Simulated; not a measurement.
# H2F (doublet): one geometry, many settings at distance H1–H2 along a hydrogen transfer = 1.096 Å

What do other methods and options give for H2F (doublet) at this geometry, and how long do they take?

The runs use an electronic-structure code, Gaussian basis; the settings change from run to run.

8 further runs of the same task are left out: 1 for a mislabelled method, 6 that didn't finish, 1 set aside as unsound or not needed.

## 1. The system

The geometry derives from fragments relaxed apart (PBE0/def2-TZVP) and kept rigid, so it is no stationary point. A hydrogen atom is moved between rigid fragments.

3 atoms, charge 0, spin multiplicity 2.

Atoms are counted from 1 here; the program's logs count them from 0.

Bond lengths: H2–F3 1.040 Å.

Geometry (Å):

```xyz
3
charge 0, multiplicity 2
H     0.00000    0.00000   -1.07733
H     0.00000    0.00000    0.01867
F     0.00000    0.00000    1.05867
```

## 2. BCCD(T) on UHF/def2-mTZVP

in.yaml

```yaml
crystal:
  periodic: [false, false, false]
  atoms:
    - {symbol: H, position_ang: [0.000000, 0.000000, -1.077333]}
    - {symbol: H, position_ang: [0.000000, 0.000000, 0.018667]}
    - {symbol: F, position_ang: [0.000000, 0.000000, 1.058667]}
basis:
  gaussian: {orbitals: def2-mTZVP}
magnetization: {spin_polarized: true, initial_magnetization: 1}
correlation: {method: bccd_t, electrons: outside_noble_gas}
```

On the command line:

```console
> dft run in.yaml --threads 1 --pin off --events-out ev --progress --plain --max-ram 2393MiB
```

Log:

```text
Functional definition: HF
  name "HF"
  cite "Fock, Z. Phys. 61, 126 (1930) doi:10.1007/BF01340294"
  parent pbe
  exchange = exact_x
  correlation = 0
220 factors; integrals over basis functions are off by at most 1.5e-3 eV
mean field evaluation 1: about -2733.6672 eV, gradient 1.8e1 eV
mean field evaluation 2: about -2733.6680 eV, gradient 1.8e1 eV
mean field evaluation 4: about -2735.3132 eV, gradient 2.2e0 eV
mean field evaluation 8: about -2735.3799 eV, gradient 6.5e-4 eV
mean field evaluation 16: about -2735.3782 eV, gradient 1.4e-1 eV
mean field evaluation 32: about -2731.7398 eV, gradient 8.1e-1 eV
mean field -2735.37985052 eV, -100.5233553996 hartree, gradient 3.1e-6 eV, S^2 0.765227; 0 other end points of the search recorded, 0 dependent functions left out
1 core orbitals not correlated: weight in the atoms' cores, before any rotation towards them, 1.000 or more for the frozen orbitals, at most 0.000 for the correlated occupied ones
reference -2735.37985052 eV, -100.5233553996 hartree; 5, 4 occupied and 19, 20 virtual orbitals, 220 factors
second order -5.81173876 eV of doubles, -0.00000000 eV of singles
cycle   1  -5.72157355 eV  change    9.0e-2 eV  update   5.2e-2
cycle   2  -5.84818470 eV  change   -1.3e-1 eV  update   1.8e-2
cycle   3  -5.88630710 eV  change   -3.8e-2 eV  update   9.7e-3
cycle   4  -5.88415214 eV  change    2.2e-3 eV  update   3.1e-3
cycle   5  -5.88358498 eV  change    5.7e-4 eV  update   1.2e-3
cycle   6  -5.88367349 eV  change   -8.9e-5 eV  update   3.5e-4
cycle   7  -5.88369089 eV  change   -1.7e-5 eV  update   1.4e-4
cycle   8  -5.88373004 eV  change   -3.9e-5 eV  update   7.3e-5
cycle   9  -5.88376646 eV  change   -3.6e-5 eV  update   2.8e-5
cycle  10  -5.88376643 eV  change    3.6e-8 eV  update   8.4e-6
perturbative correction -0.13736434 eV, -0.0050480465 hartree
Total energy: -2741.40098129 eV, -100.7446278741 hartree
```

Run time: 0.42 s. Hardware: 1 thread of Arm Neoverse V2, shared host.

From the report: ⟨S²⟩ of the determinant 0.765 (pure doublet: 0.75); correlation -6.0211 eV; largest double amplitude 0.04.

## 3. NEVPT2(3,5)/6-31G

in.yaml

```yaml
crystal:
  periodic: [false, false, false]
  atoms:
    - {symbol: H, position_ang: [0.000000, 0.000000, -1.077333]}
    - {symbol: H, position_ang: [0.000000, 0.000000, 0.018667]}
    - {symbol: F, position_ang: [0.000000, 0.000000, 1.058667]}
basis:
  gaussian: {orbitals: 6-31G}
magnetization: {spin_polarized: false, initial_magnetization: 1}
correlation: {method: sc_nevpt2, electrons: outside_noble_gas, active_space: {window: {electrons: 3, orbitals: 5}}}
```

The command is unchanged.

Log:

```text
Functional definition: HF
  name "HF"
  cite "Fock, Z. Phys. 61, 126 (1930) doi:10.1007/BF01340294"
  parent pbe
  exchange = exact_x
  correlation = 0
139 factors; integrals over basis functions are off by at most 6.5e-4 eV
mean field evaluation 1: about -2731.8419 eV, gradient 2.3e1 eV
mean field evaluation 2: about -2731.8434 eV, gradient 2.3e1 eV
mean field evaluation 4: about -2733.3165 eV, gradient 1.9e0 eV
mean field evaluation 8: about -2733.3648 eV, gradient 1.3e-1 eV
mean field -2733.36488557 eV, -100.4493068034 hartree, gradient 1.9e-6 eV, S^2 0.750000; 0 other end points of the search recorded, 0 dependent functions left out
reference -2733.36488557 eV, -100.4493068034 hartree; 6, 5 occupied and 7, 8 virtual orbitals, 139 factors
state -2734.35640314 eV, -100.4857444022 hartree
state -2734.35640314 eV, -100.4857444022 hartree; corrected -2737.22078728 eV, -100.5910085777 hartree
Total energy: -2737.22078728 eV, -100.5910085777 hartree
```

Wall time 0.18 s (1 thread of Arm Neoverse V2, shared host).

From the report: 50 determinants; active occupations 1.96, 1.00, 0.03, 0.00, 0.00.

## 4. MP2 on UHF/6-31G

in.yaml

```yaml
crystal:
  periodic: [false, false, false]
  atoms:
    - {symbol: H, position_ang: [0.000000, 0.000000, -1.077333]}
    - {symbol: H, position_ang: [0.000000, 0.000000, 0.018667]}
    - {symbol: F, position_ang: [0.000000, 0.000000, 1.058667]}
basis:
  gaussian: {orbitals: 6-31G}
magnetization: {spin_polarized: true, initial_magnetization: 1}
correlation: {method: mp2, electrons: outside_noble_gas}
accuracy: high
```

Same command.

Log:

```text
Functional definition: HF
  name "HF"
  cite "Fock, Z. Phys. 61, 126 (1930) doi:10.1007/BF01340294"
  parent pbe
  exchange = exact_x
  correlation = 0
216 factors; integrals over basis functions are off by at most 4.1e-9 eV
mean field evaluation 1: about -2731.9378 eV, gradient 1.7e1 eV
mean field evaluation 2: about -2731.9409 eV, gradient 1.7e1 eV
mean field evaluation 4: about -2733.4350 eV, gradient 2.1e0 eV
mean field evaluation 8: about -2733.4898 eV, gradient 4.4e-4 eV
mean field evaluation 16: about -2733.4898 eV, gradient 2.5e-8 eV
mean field -2733.48975061 eV, -100.4538955088 hartree, gradient 2.5e-8 eV, S^2 0.770500; 0 other end points of the search recorded, 0 dependent functions left out
1 core orbitals not correlated: weight in the atoms' cores, before any rotation towards them, 1.000 or more for the frozen orbitals, at most 0.000 for the correlated occupied ones
reference -2733.48975061 eV, -100.4538955088 hartree; 5, 4 occupied and 7, 8 virtual orbitals, 216 factors
second order -3.59346803 eV of doubles, -0.00000000 eV of singles
Total energy: -2737.08321864 eV, -100.5859530234 hartree
```

Run time: 0.06 s. Hardware: 1 thread of Arm Neoverse V2, shared host.

From the report: ⟨S²⟩ of the determinant 0.770 (pure doublet: 0.75).

## 5. CCSDT/def2-SVP

Changes to in.yaml since step 4:

```diff
@@ -7,5 +7,6 @@
 basis:
-  gaussian: {orbitals: 6-31G}
+  gaussian: {orbitals: def2-SVP}
 magnetization: {spin_polarized: true, initial_magnetization: 1}
-correlation: {method: mp2, electrons: outside_noble_gas}
-accuracy: high
+hamiltonian: {xc: {name: PBE0}}
+correlation: {method: ccsdt, electrons: outside_noble_gas}
+scf: {lower_state_search: full}
```

Launched as before.

Log (excerpt; [...] marks lines left out):

```text
Functional definition: PBE0
  name "PBE0"
  cite "Adamo & Barone, J. Chem. Phys. 110, 6158 (1999) doi:10.1063/1.478522"
  cite "Perdew, Burke & Ernzerhof, Phys. Rev. Lett. 77, 3865 (1996) doi:10.1103/PhysRevLett.77.3865"
  parent pbe
[...]
359 factors; integrals over basis functions are off by at most 2.2e-7 eV
[...]
mean field -2741.39615363 eV, -100.7444504610 hartree, gradient 9.1e-7 eV, S^2 0.754788; 2 other end points of the search recorded, 0 dependent functions left out
1 core orbitals not correlated: weight in the atoms' cores, before any rotation towards them, 1.000 or more for the frozen orbitals, at most 0.000 for the correlated occupied ones
reference -2731.84885055 eV, -100.3935935439 hartree; 5, 4 occupied and 18, 19 virtual orbitals, 359 factors
second order -5.79178351 eV of doubles, -0.10067841 eV of singles
cycle   1  -5.84007368 eV  change    5.2e-2 eV  update   4.5e-2
[...]
cycle  14  -6.05132270 eV  change    2.4e-8 eV  update   3.2e-7
Total energy: -2737.90017325 eV, -100.6159755516 hartree
```

It took 1.6 s on 1 thread of Arm Neoverse V2, shared host.

From the report: ⟨S²⟩ of the determinant 0.755 (pure doublet: 0.75); correlation -6.0513 eV; T1 0.011; largest double amplitude 0.04. The orbitals are Kohn-Sham ones, so correlation energy and T1 don't compare with those on Hartree-Fock orbitals.

## 6. MRCISD+Q(relaxed)(1,4)/def2-mTZVP

in.yaml

```yaml
crystal:
  periodic: [false, false, false]
  atoms:
    - {symbol: H, position_ang: [0.000000, 0.000000, -1.077333]}
    - {symbol: H, position_ang: [0.000000, 0.000000, 0.018667]}
    - {symbol: F, position_ang: [0.000000, 0.000000, 1.058667]}
basis:
  gaussian: {orbitals: def2-mTZVP}
magnetization: {spin_polarized: false, initial_magnetization: 1}
correlation: {method: fic_mrcisd_q_relaxed, electrons: outside_noble_gas, active_space: {window: {electrons: 1, orbitals: 4}}}
accuracy: high
```

Same command.

Log (excerpt; [...] marks lines left out):

```text
Functional definition: HF
  name "HF"
  cite "Fock, Z. Phys. 61, 126 (1930) doi:10.1007/BF01340294"
  parent pbe
[...]
385 factors; integrals over basis functions are off by at most 9.6e-9 eV
[...]
mean field -2735.28467917 eV, -100.5198579171 hartree, gradient 2.6e-8 eV, S^2 0.750000; 0 other end points of the search recorded, 0 dependent functions left out
reference -2735.28467917 eV, -100.5198579171 hartree; 6, 5 occupied and 19, 20 virtual orbitals, 385 factors
state -2735.28467917 eV, -100.5198579171 hartree
contracted CI cycle   1: correlation 0.00000000 eV, 0.0000000000 hartree, residual 2.97e1 eV
contracted CI cycle   2: correlation -5.57063604 eV, -0.2047170986 hartree, residual 3.98e0 eV
contracted CI cycle   3: correlation -5.73599853 eV, -0.2107940580 hartree, residual 1.16e0 eV
contracted CI cycle   4: correlation -5.75167620 eV, -0.2113702018 hartree, residual 3.29e-1 eV
contracted CI cycle   5: correlation -5.75288406 eV, -0.2114145898 hartree, residual 1.05e-1 eV
contracted CI cycle   6: correlation -5.75302903 eV, -0.2114199172 hartree, residual 3.03e-2 eV
contracted CI cycle   7: correlation -5.75304180 eV, -0.2114203865 hartree, residual 8.68e-3 eV
contracted CI cycle   8: correlation -5.75304261 eV, -0.2114204165 hartree, residual 2.38e-3 eV
contracted CI cycle   9: correlation -5.75304268 eV, -0.2114204189 hartree, residual 6.30e-4 eV
contracted CI cycle  10: correlation -5.75304268 eV, -0.2114204191 hartree, residual 1.48e-4 eV
contracted CI cycle  11: correlation -5.75304268 eV, -0.2114204191 hartree, residual 4.48e-5 eV
contracted CI cycle  12: correlation -5.75304268 eV, -0.2114204191 hartree, residual 1.03e-5 eV
contracted CI cycle  13: correlation -5.75304268 eV, -0.2114204191 hartree, residual 2.25e-6 eV
state -2735.28467917 eV, -100.5198579171 hartree; corrected -2741.33715562 eV, -100.7422823241 hartree
WARN: 3 active orbitals are nearly empty or full. The corrections depend on them more than the energy does, and are more stable in an active space without them
Total energy: -2741.33715562 eV, -100.7422823241 hartree
```

Run time: 0.51 s. Hardware: 1 thread of Arm Neoverse V2, shared host.

From the report: 4 determinants; active occupations 1.00, 0.00, 0.00, 0.00. The report marks this result as in doubt.

## 7. CASSCF(3,3)/def2-SVP

in.yaml

```yaml
crystal:
  periodic: [false, false, false]
  atoms:
    - {symbol: H, position_ang: [0.000000, 0.000000, -1.077333]}
    - {symbol: H, position_ang: [0.000000, 0.000000, 0.018667]}
    - {symbol: F, position_ang: [0.000000, 0.000000, 1.058667]}
basis:
  gaussian: {orbitals: def2-SVP}
magnetization: {spin_polarized: false, initial_magnetization: 1}
correlation: {active_space: {window: {electrons: 3, orbitals: 3}, states: [{multiplicity: 2, weights: [1, 0.5, 1, 1]}], root: 0}}
```

Same command.

Log:

```text
Functional definition: HF
  name "HF"
  cite "Fock, Z. Phys. 61, 126 (1930) doi:10.1007/BF01340294"
  parent pbe
  exchange = exact_x
  correlation = 0
359 factors; integrals over basis functions are off by at most 2.2e-7 eV
mean field evaluation 1: about -2730.3098 eV, gradient 2.4e1 eV
mean field evaluation 2: about -2730.3102 eV, gradient 2.4e1 eV
mean field evaluation 4: about -2731.8518 eV, gradient 2.0e0 eV
mean field evaluation 8: about -2731.9056 eV, gradient 1.4e-4 eV
mean field -2731.90556137 eV, -100.3956776282 hartree, gradient 1.8e-6 eV, S^2 0.750000; 0 other end points of the search recorded, 0 dependent functions left out
reference -2731.90556137 eV, -100.3956776282 hartree; 6, 5 occupied and 18, 19 virtual orbitals, 359 factors
state -2731.41710774 eV, -100.3777272886 hartree
state -2727.54419569 eV, -100.2354003959 hartree
state -2718.53368255 eV, -99.9042701454 hartree
state -2717.48225240 eV, -99.8656308002 hartree
Total energy: -2731.41710774 eV, -100.3777272886 hartree
```

Wall time 0.18 s (1 thread of Arm Neoverse V2, shared host).

From the report: 9 determinants; active occupations (of the averaged states) 1.57, 0.85, 0.57.

## 8. CASCI(1,2)/6-31G*

in.yaml

```yaml
crystal:
  periodic: [false, false, false]
  atoms:
    - {symbol: H, position_ang: [0.000000, 0.000000, -1.077333]}
    - {symbol: H, position_ang: [0.000000, 0.000000, 0.018667]}
    - {symbol: F, position_ang: [0.000000, 0.000000, 1.058667]}
basis:
  gaussian: {orbitals: "6-31G*"}
magnetization: {spin_polarized: false, initial_magnetization: 1}
correlation: {active_space: {window: {electrons: 1, orbitals: 2}, fixed_orbitals: true, states: [{multiplicity: 2, weights: [1, 1]}], root: 1}}
```

Launched as before.

Log:

```text
Functional definition: HF
  name "HF"
  cite "Fock, Z. Phys. 61, 126 (1930) doi:10.1007/BF01340294"
  parent pbe
  exchange = exact_x
  correlation = 0
287 factors; integrals over basis functions are off by at most 2.0e-7 eV
mean field evaluation 1: about -2732.2505 eV, gradient 2.3e1 eV
mean field evaluation 2: about -2732.2512 eV, gradient 2.3e1 eV
mean field evaluation 4: about -2733.7306 eV, gradient 2.0e0 eV
mean field evaluation 8: about -2733.7809 eV, gradient 1.1e-4 eV
mean field -2733.78093563 eV, -100.4645963610 hartree, gradient 1.1e-6 eV, S^2 0.750000; 0 other end points of the search recorded, 0 dependent functions left out
reference -2733.78093563 eV, -100.4645963610 hartree; 6, 5 occupied and 13, 14 virtual orbitals, 287 factors
state -2733.78093563 eV, -100.4645963610 hartree
state -2718.76913580 eV, -99.9129228926 hartree
Total energy: -2718.76913580 eV, -99.9129228926 hartree
```

Wall time 0.06 s (1 thread of Arm Neoverse V2, shared host).

From the report: 2 determinants; active occupations (of the averaged states) 0.50, 0.50.

## 9. BCCD(T)/6-31++G**

in.yaml

```yaml
crystal:
  periodic: [false, false, false]
  atoms:
    - {symbol: H, position_ang: [0.000000, 0.000000, -1.077333]}
    - {symbol: H, position_ang: [0.000000, 0.000000, 0.018667]}
    - {symbol: F, position_ang: [0.000000, 0.000000, 1.058667]}
basis:
  gaussian: {orbitals: "6-31++G**"}
magnetization: {spin_polarized: false, initial_magnetization: 1}
hamiltonian: {xc: {name: r2SCAN}}
correlation: {method: bccd_t, electrons: all}
```

Same command.

Log (excerpt; [...] marks lines left out):

```text
Functional definition: r2SCAN
  name "r2SCAN"
  cite "Furness, Kaplan, Ning, Perdew & Sun, J. Phys. Chem. Lett. 11, 8208 (2020) doi:10.1021/acs.jpclett.0c02405"
  cite "Furness, Kaplan, Ning, Perdew & Sun, J. Phys. Chem. Lett. 11, 9248 (2020) doi:10.1021/acs.jpclett.0c03077"
  parent r2scan
[...]
268 factors; integrals over basis functions are off by at most 1.5e-3 eV
[...]
mean field -2745.45436126 eV, -100.8935868404 hartree, gradient 4.2e-6 eV, S^2 0.750000; 0 other end points of the search recorded, 0 dependent functions left out
reference -2734.13079867 eV, -100.4774535909 hartree; 6, 5 occupied and 25, 26 virtual orbitals, 268 factors
second order -5.86350353 eV of doubles, -0.24855365 eV of singles
cycle   1  -5.76095537 eV  change    3.5e-1 eV  update   7.3e-2
[...]
cycle   9  -5.96684904 eV  change   -1.3e-5 eV  update   8.7e-6
perturbative correction -0.12530912 eV, -0.0046050251 hartree
Total energy: -2740.22295683 eV, -100.7013362739 hartree
```

Run time: 1.4 s. Hardware: 1 thread of Arm Neoverse V2, shared host.

From the report: correlation -6.0922 eV; largest double amplitude 0.04.

## 10. The runs in one table

Where basis and cores are those of an earlier FCI/6-31G run (-2737.2625 eV), and the state is the same kind, the miss against it is given. † marks a result that the program doubts.

| level | correlated | functions | energy (eV) | from FCI (meV) | time |
| --- | --- | --- | --- | --- | --- |
| BCCD(T) on UHF/def2-mTZVP | outside noble gas | 25 | -2741.4010 |  | 0.42 s |
| NEVPT2(3,5)/6-31G | outside noble gas | 13 | -2737.2208 | 41.7 | 0.18 s |
| MP2 on UHF/6-31G | outside noble gas | 13 | -2737.0832 | 179.3 | 0.06 s |
| CCSDT/def2-SVP (on PBE0 orbitals) | outside noble gas | 24 | -2737.9002 |  | 1.6 s |
| MRCISD+Q(relaxed)(1,4)/def2-mTZVP † | outside noble gas | 25 | -2741.3372 |  | 0.51 s |
| CASSCF(3,3)/def2-SVP (lowest root of an average) |  | 24 | -2731.4171 |  | 0.18 s |
| CASCI(1,2)/6-31G* (excited root 1 of an average) |  | 19 | -2718.7691 |  | 0.06 s |
| BCCD(T)/6-31++G** (on r2SCAN orbitals) | all | 31 | -2740.2230 |  | 1.4 s |

## 11. What came out

| quantity | value |
| --- | --- |
| runs | 8 |
| quickest | MP2 on UHF/6-31G, 0.06 s |
| slowest | CCSDT/def2-SVP (on PBE0 orbitals), 1.6 s |

What this shows: Total energies in different bases, with other cores or another treatment of relativity can't be set against each other. CCSDT/def2-SVP (on PBE0 orbitals) took 26 times as long as MP2 on UHF/6-31G; the jobs differ in more than the method. Among the correlated runs with a miss given, it spans +42 to +179 meV.
